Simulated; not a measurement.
# Computed properties of BiIO

BiIO:
Space group P4/nmm, origin choice 1 (No. 129); a = b = 4.0319 Å, c = 10.3605 Å, α = β = γ = 90.00°

```csv
atom,site,symmetry,x,y,z
Bi,2c,4mm,0.5000,0.0000,0.1194
O,2a,-4m2,0.0000,0.0000,0.0000
I,2c,4mm,0.0000,0.5000,0.3005
```

Space group P4/nmm (No. 129); conventional cell a = 4.0319 Å, b = 4.0319 Å, c = 10.3605 Å, α = 90.00°, β = 90.00°, γ = 90.00°.

Method: plane-wave PAW PBE. Geometry: relaxed at this level of theory. Other levels are named where they apply.

Cell and energy:

Volume per atom: 28.07 Å³
Density: 6.94 g/cm³
Formation energy from the elements (no fitted shifts): -0.95 eV/atom

Electronic structure:

Band gap: 1.50 eV (indirect)
Valence-band maximum: on the Z–R line, 93 % of the way from Z
Conduction-band minimum: at Γ
Smallest direct gap on the standard path: 1.87 eV
Electron effective mass: 0.18, 0.18, 15 mₑ (principal values)
Hole effective mass: 0.28, 1.6, 24 mₑ (principal values)

Measured values beside these (the calculation is for a static lattice, so differences also hold thermal and zero-point effects unless the basis says static lattice):

| quantity | measured | PBE | basis and source |
|---|---|---|---|
| gap (eV) | 1.85 | 1.50 (no spin–orbit coupling) | optical gap; temperature not stated; sources disagree; as given in Zhao Ran, Xinjiang Wang, Yuwei Li et al., npj Computational Materials (2018), arXiv:1808.07618 |

The workflow started from an entry of the Crystallography Open Database (COD, 295 K). Its standing as an ambient phase is unchecked. The cell was relaxed with PBE under the symmetry of its start; whether a distortion lowers the energy is not shown. The volume lies over 15 % above that of the usual cell of this phase: another minimum, or an error of the functional. A crystal of weakly bound layers computed without a dispersion correction: the cell and the soft elastic constants depend strongly on that. The references are the lowest solids computed at this level, not always the standard phases (solids in place of the gases). Spin–orbit coupling is left out wherever it is not named.

Potentials: the later of the program's two PAW sets.
